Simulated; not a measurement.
# AlBCl+ (triplet): inputs that go wrong

2 inputs are run for AlBCl+ (triplet) as typed; the log has to tell whether the result can be used and what must change.

The runs use an electronic-structure code, Gaussian basis; the settings change from run to run.

28 further runs of the same task are left out: 7 for a known fault of the program, 6 that didn't finish, 15 set aside as unsound or not needed.

## (1) What is computed

The geometry is a PBE0/def2-TZVP stationary point (not a proven minimum) of the parent state, kept for this charge and spin.

3 atoms, charge 1, spin multiplicity 3.

Atoms are counted from 1 here; the program's logs count them from 0.

Bond lengths: Al1–B2 1.930 Å, B2–Cl3 1.700 Å. Angles: Al1–B2–Cl3 180.0°.

As a file:

```xyz
3
AlBCl
Al    0.0000    0.0000    1.8534
B     0.0000    0.0000   -0.0766
Cl    0.0000    0.0000   -1.7768
```

## (2) Try 1

The input, in.yaml:

```yaml
crystal:
  periodic: [false, false, false]
  atoms:
    - {symbol: Al, position_ang: [0.000000, 0.000000, 1.853400]}
    - {symbol: B, position_ang: [0.000000, 0.000000, -0.076600]}
    - {symbol: Cl, position_ang: [0.000000, 0.000000, -1.776800]}
basis:
  gaussian: {orbitals: cc-pVDZ, fitting: {mean_field: def2-universal-jkfit}}
total_charge: 1
magnetization: {spin_polarized: false, initial_magnetization: 2}
correlation: {method: fic_mrcisd_q, electrons: valence, active_space: {window: {electrons: 4, orbitals: 4}, states: [{multiplicity: 3, weights: [0]}]}}
accuracy: high
```

On the command line:

```sh
> dft run in.yaml --threads 1 --pin off --events-out ev --progress --plain --max-ram 2393MiB
```

The program printed:

```text
Error: set 0 asks for 1 states and needs as many positive weights; it has [0.0]
```

It took 0.13 s on 1 thread of AMD EPYC, shared host.

Diagnosis: The run was refused. The list of states asked for (weights, spin or count) can't be met. Cure: mend what the message names.

## (3) Try 2

The input, in.yaml:

```yaml
crystal:
  periodic: [false, false, false]
  atoms:
    - {symbol: Al, position_ang: [0.000000, 0.300000, -0.076600]}
    - {symbol: B, position_ang: [0.000000, 0.000000, -0.076600]}
    - {symbol: Cl, position_ang: [0.000000, 0.000000, -1.776800]}
basis:
  gaussian: {orbitals: "6-31G*"}
total_charge: 1
magnetization: {spin_polarized: true, initial_magnetization: 2}
hamiltonian: {pseudopotentials: {relativity: scalar}}
correlation: {method: ccsd, electrons: outside_noble_gas}
accuracy: high
scf: {lower_state_search: off}
```

Same command.

The program printed (excerpt; [...] marks lines left out):

```text
Functional definition: HF
  name "HF"
  cite "Fock, Z. Phys. 61, 126 (1930) doi:10.1007/BF01340294"
  parent pbe
[...]
933 factors; integrals over basis functions are off by at most 3.7e-9 eV
[...]
mean field -18945.16985226 eV, -696.2221505730 hartree, gradient 3.0e-8 eV, S^2 2.020531; 0 other end points of the search recorded, 0 dependent functions left out
11 core orbitals not correlated, not the lowest: weight in the atoms' cores, before any rotation towards them, 0.385 or more for the frozen orbitals, at most 0.276 for the correlated occupied ones
reference -18945.16985226 eV, -696.2221505730 hartree; 7, 5 occupied and 35, 37 virtual orbitals, 933 factors
second order -5.70919248 eV of doubles, -0.00000000 eV of singles
cycle   1  -6.12377380 eV  change   -4.1e-1 eV  update   6.4e-2
[...]
cycle  22  -6.34912883 eV  change  -8.3e-11 eV  update  5.3e-10
Total energy: -18951.51898108 eV, -696.4554767539 hartree
Relativity: scalar
Checks for a lower state left out: stability, starts, cluster_reference, orbital_swaps, neighbouring_geometries, increment
```

Wall time 8 s (1 thread of AMD EPYC, shared host).

**Diagnosis.** The run converged, which proves nothing about the input. One atom lies on top of another. The shortest distance is 0.30 Å, against 1.70 Å in the geometry of step 1. Its energy belongs to another geometry. To mend it, restore its position.

## (4) Summary

| try | level | ended | cause | time |
| --- | --- | --- | --- | --- |
| 1 | MRCISD+Q(4,4)/cc-pVDZ | refused | the list of states asked for (weights, spin or count) can't be met | 0.13 s |
| 2 | CCSD on UHF/6-31G* | converged | one atom lies on top of another | 8 s |

1 refused, 1 converged. The input that converges on a wrong geometry or spin is the dangerous one: no error points at it, so geometry and ⟨S²⟩ have to be checked.
